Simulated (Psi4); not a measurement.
# C2H4O2 (acetic acid) at wB97X/6-311+G(d,p)

Aim: the vertical ionisation energy of C2H4O2 (acetic acid) at wB97X/6-311+G**, from 2 runs. 

The results are computed with Psi4 1.11.

1 further run of the same task is left out (set aside as unsound or not needed).

**What is known from experiment.**

Acetic acid, CH₃COOH: gas-phase and matrix-isolation measurements

Gas-phase ¹H NMR gives both a property of the single molecule and the energetics of its pairing. In the monomer the OH proton resonates 3.76 ppm from the CH₃ protons, a difference obtained by extrapolating vapour data at 423 K to zero pressure [1]. A global fit to shifts measured between 25 and 100 °C gives, per mole of cyclic dimer formed, an enthalpy of −15.4 ± 0.5 kcal/mol and an entropy of −36.6 ± 1.5 cal/(mol K) at 1 atm; the fit is worse at lower temperature [1].

Earlier infrared, vapour-density and thermal-conductivity work, quoted in the same paper, puts the dimerisation enthalpy at about −15 kcal/mol [1], in agreement with the NMR result.

Infrared spectroscopy of acetic acid in solid xenon at 10 K shows a narrow band at 3535 cm⁻¹, assigned to the O–H stretch of isolated molecules, with DFT simulations aiding the band identification [2]. Anharmonicity places this fundamental below the harmonic frequency by roughly 200 cm⁻¹.

The vacuum-ultraviolet absorption spectrum of the gas has a band maximum near 148.5 nm, a value quoted from earlier work [2]. This is not an adiabatic excitation energy.

Gas-phase ion energetics, also quoted from earlier work, give a first ionisation energy of 10.62 ± 0.02 eV and a proton affinity of 783 ± 1 kJ/mol, the latter for protonation at the carbonyl oxygen [3].

Sources

[1] "Dimerization of Acetic Acid in the Gas Phase—NMR Experiments and Quantum-Chemical Calculations" (2020, doi:10.3390/molecules25092150)
[2] "UV-photoprocessing of acetic acid (CH3COOH)-bearing interstellar ice analogs" (2023, arXiv:2312.01845)
[3] "Proton affinities and ion enthalpies" (2017, doi:10.1177/1469066717728451)

This is context; the session makes no direct comparison.

## 1. The structure to begin with

C2H4O2: 8 atoms, total charge 0, spin state singlet. As SMILES, `CC(=O)O`. Geometry: relaxed at PBE0-D4/def2-TZVP. This is one conformer, not always the lowest.

Bond lengths: C1–C2 1.495 Å, C2–O3 1.200 Å, C2–O4 1.346 Å, C1–H5 1.092 Å, C1–H6 1.092 Å, C1–H7 1.087 Å, O4–H8 0.968 Å. Angles: C1–C2–O3 126.0°, C1–C2–O4 111.6°, O3–C2–O4 122.4°, C2–C1–H5 109.8°, C2–C1–H6 109.8°, C2–C1–H7 109.6°, C2–O4–H8 106.4°, H5–C1–H6 107.3°, H5–C1–H7 110.2°, H6–C1–H7 110.2°.

## 2. Energy and gradient at wB97X/6-311+G(d,p)

Contents of c2h4o2.xyz:

```xyz
8
C2H4O2
C     -0.014500     0.930100    -0.238800
C      0.292500    -0.474400     0.172400
O      1.373300    -0.900900     0.472400
O     -0.812400    -1.243900     0.171800
H     -0.453400     0.934500    -1.238300
H     -0.751800     1.361000     0.441100
H      0.897000     1.521400    -0.227000
H     -0.530700    -2.127900     0.446200
```

Contents of run.py:

```python
import psi4

psi4.set_memory('1600 MB')
psi4.set_num_threads(1)
psi4.core.set_output_file('c2h4o2.out', False)

with open('c2h4o2.xyz') as f:
    atoms = ''.join(f.readlines()[2:])
m = psi4.geometry('0 1\n' + atoms + 'symmetry c1\nno_reorient\nno_com')

options = {'basis': '6-311+G**', 'puream': True, 'e_convergence': 1e-09, 'd_convergence': 1e-08, 'scf_type': 'pk', 'dft_radial_points': 99, 'dft_spherical_points': 590}
psi4.set_options(options)

e = psi4.gradient('wb97x', molecule=m)
print('gradient / Eh bohr^-1')
print(e.np.round(6))
for k, v in sorted(psi4.core.scalar_variables().items()):
    print(f'{k:45s} {v:18.10f}')
```

Started as:

```sh
$ python run.py
```

c2h4o2.out:

```text
[...]
  Running in c1 symmetry.
[...]
  Nuclear repulsion =  121.695256622274343
[...]
  Multiplicity = 1
[...]
  Nalpha       = 16
  Nbeta        = 16
[...]
    Number of basis functions: 112
[...]
   @RKS iter   1:  -228.86882639477091   -4.77926e-01   6.92688e-03 DIIS/ADIIS
[...]
   @RKS iter  12:  -229.10206155400147   -6.33804e-12   3.74276e-09 DIIS
[...]
    Orbital Energies [Eh]
    ---------------------
    Doubly Occupied:
       1A    -19.249191     2A    -19.190205     3A    -10.401276
       4A    -10.272700     5A     -1.253279     6A     -1.157331
       7A     -0.898929     8A     -0.741233     9A     -0.615977
      10A     -0.606286    11A     -0.598149    12A     -0.527002
      13A     -0.514458    14A     -0.508389    15A     -0.439808
      16A     -0.394628
[...]
  @RKS Final Energy:  -229.10206155400147
   => Energetics <=
    Nuclear Repulsion Energy =            121.6952566222743428
    One-Electron Energy =                -553.0112877356442596
    Two-Electron Energy =                 223.0021641947307387
    DFT Exchange-Correlation Energy =     -20.7881946353622595
    Empirical Dispersion Energy =           0.0000000000000000
    VV10 Nonlocal Energy =                  0.0000000000000000
    Total Energy =                       -229.1020615540014660
[...]
 Multipole Moments:
 ------------------------------------------------------------------------------------
     Multipole            Electronic (a.u.)      Nuclear  (a.u.)        Total (a.u.)
 ------------------------------------------------------------------------------------
 L = 1.  Multiply by 2.5417464519 to convert [e a0] to [Debye]
 Dipole X            :        -10.6785416           10.0463510           -0.6321906
 Dipole Y            :         24.3007959          -24.0660402            0.2347557
 Dipole Z            :         -8.0655765            7.8937640           -0.1718125
 Magnitude           :                                                    0.6959129
[...]
  -Total Gradient:
     Atom            X                  Y                   Z
    ------   -----------------  -----------------  -----------------
       1        0.001077704182    -0.002495724139     0.000843509187
       2        0.001289211597    -0.003018527545     0.001005547946
       3       -0.003574547142     0.002362474782    -0.001237599011
       4        0.000430870669     0.004625160294    -0.001099643260
       5       -0.000104347157     0.000207851167     0.000403271133
       6        0.000071132641    -0.000022919178    -0.000480374500
       7       -0.000713909012    -0.000479828805    -0.000003060061
       8        0.001525972565    -0.001184540852     0.000570223448
[...]
```

The script printed:

```text
gradient / Eh bohr^-1
[[ 1.078e-03 -2.496e-03  8.440e-04]
 [ 1.289e-03 -3.019e-03  1.006e-03]
 [-3.575e-03  2.362e-03 -1.238e-03]
 [ 4.310e-04  4.625e-03 -1.100e-03]
 [-1.040e-04  2.080e-04  4.030e-04]
 [ 7.100e-05 -2.300e-05 -4.800e-04]
 [-7.140e-04 -4.800e-04 -3.000e-06]
 [ 1.526e-03 -1.185e-03  5.700e-04]]
CURRENT ENERGY                                   -229.1020615540
CURRENT REFERENCE ENERGY                         -229.1020615540
DD SOLVATION ENERGY                                 0.0000000000
DFT FUNCTIONAL TOTAL ENERGY                      -229.1020615540
DFT TOTAL ENERGY                                 -229.1020615540
DFT VV10 ENERGY                                     0.0000000000
DFT XC ENERGY                                     -20.7881946354
GRID ELECTRONS ALPHA                               15.9999999823
GRID ELECTRONS BETA                                15.9999999823
GRID ELECTRONS TOTAL                               31.9999999645
NUCLEAR REPULSION ENERGY                          121.6952566223
ONE-ELECTRON ENERGY                              -553.0112877356
PCM POLARIZATION ENERGY                             0.0000000000
PE ENERGY                                           0.0000000000
SCF ITERATION ENERGY                             -229.1020615540
SCF ITERATIONS                                     12.0000000000
SCF TOTAL ENERGY                                 -229.1020615540
TWO-ELECTRON ENERGY                               223.0021641947
XC GRID RADIAL POINTS                              99.0000000000
XC GRID SPHERICAL POINTS                          590.0000000000
XC GRID TOTAL POINTS                           447149.0000000000
```

Wall time 38 s (1 thread of Intel Xeon Platinum 8488C (Sapphire Rapids), shared host); peak memory 0.8 GiB.

## 3. The doublet cation: the energy at U-wB97X/6-311+G(d,p)

Contents of calc.in:

```
memory 1.6 GB

molecule molecule1 {
  1 2
  C
  C 1 1.495311
  O 2 1.200013 1 125.97899
  O 2 1.346453 3 122.41665 1 179.99408
  H 1 1.091629 2 109.76219 3 121.13797
  H 1 1.091581 5 107.28544 2 -119.21769
  H 1 1.086557 6 110.18397 5 119.95974
  H 4 0.967526 2 106.44626 3 -0.0013
  symmetry c1
}

set {
  basis                6-311+G**
  reference            uks
  puream               true
  e_convergence        1e-09
  d_convergence        1e-08
  scf_type             pk
  dft_radial_points    99
  dft_spherical_points 590
  maxiter              100
}

e_tot, wfn = energy("wb97x", return_wfn=True)
oeprop(wfn, "LOWDIN_CHARGES", "MAYER_INDICES", "QUADRUPOLE")
print_variables()
```

Started as:

```sh
$ psi4 -i calc.in -o calc.out -n 1
```

calc.out:

```text
[...]
  Running in c1 symmetry.
[...]
  Nuclear repulsion =  121.695241515313640
[...]
  Multiplicity = 2
[...]
  Nalpha       = 16
  Nbeta        = 15
[...]
    Number of basis functions: 112
[...]
   @UKS iter   1:  -228.57039499613504   -1.79495e-01   4.89416e-03 ADIIS/DIIS
[...]
   @UKS iter  16:  -228.70204404857046   -3.89377e-12   7.03456e-09 DIIS
[...]
   @S^2 Observed:                7.564430085E-01
[...]
    Orbital Energies [Eh]
    ---------------------
    Alpha Occupied:
       1A    -19.612268     2A    -19.540840     3A    -10.711688
       4A    -10.517339     5A     -1.602446     6A     -1.485687
       7A     -1.161990     8A     -1.012710     9A     -0.960891
      10A     -0.924972    11A     -0.901051    12A     -0.804780
      13A     -0.769085    14A     -0.765303    15A     -0.756069
      16A     -0.740576
    Alpha Virtual:
      17A     -0.202105    18A     -0.109813    19A     -0.069372
      20A     -0.043842    21A     -0.039285    22A     -0.027863
      23A     -0.013318    24A     -0.002158    25A      0.007077
[...]
  @UKS Final Energy:  -228.70204404857046
   => Energetics <=
    Nuclear Repulsion Energy =            121.6952415153136400
    One-Electron Energy =                -543.5323516708155012
    Two-Electron Energy =                 213.7317580883664903
    DFT Exchange-Correlation Energy =     -20.5966919814350788
    Empirical Dispersion Energy =           0.0000000000000000
    VV10 Nonlocal Energy =                  0.0000000000000000
    Total Energy =                       -228.7020440485704569
[...]
 Multipole Moments:
 ------------------------------------------------------------------------------------
     Multipole            Electronic (a.u.)      Nuclear  (a.u.)        Total (a.u.)
 ------------------------------------------------------------------------------------
 L = 1.  Multiply by 2.5417464519 to convert [e a0] to [Debye]
 Dipole X            :          0.0000729           -0.0001474           -0.0000745
 Dipole Y            :         -0.7257259            0.7732165            0.0474906
 Dipole Z            :          3.5546211           -3.6841599           -0.1295388
 Magnitude           :                                                    0.1379697
 L = 2.  Multiply by 1.3450342976 to convert [e a0^2] to [Debye ang]
 Quadrupole XX       :        -20.7746147            5.5196693          -15.2549454
 Quadrupole XY       :          0.0045752           -0.0048393           -0.0002641
[...]
```

It took 47 s on 1 thread of Intel Xeon Platinum 8488C (Sapphire Rapids), shared host; peak memory 0.81 GiB.

## 4. Results

Level: wB97X/6-311+G**.

| quantity | value |
| --- | --- |
| singlet C2H4O2: total energy | -229.10206 Eh |
| singlet C2H4O2: dipole moment | 1.77 D |
| singlet C2H4O2: HOMO energy | -10.74 eV |
| singlet C2H4O2: LUMO energy | 1.88 eV |
| singlet C2H4O2: HOMO–LUMO gap | 12.62 eV |
| singlet C2H4O2: largest force on an atom | 0.245 eV/Å |
| doublet cation: total energy | -228.70204 Eh |
| doublet cation: HOMO energy (highest over α and β) | -20.01 eV |
| doublet cation: LUMO energy (lowest over α and β) | -10.99 eV |
| doublet cation: ⟨S²⟩ | 0.756 |
| vertical ionisation energy (to the doublet cation) | 10.885 eV |

What this shows: The vertical ionisation energy comes to 10.89 eV (1050 kJ/mol). −ε(HOMO) before ionisation, 10.74 eV, is 0.15 eV below this ionisation energy.
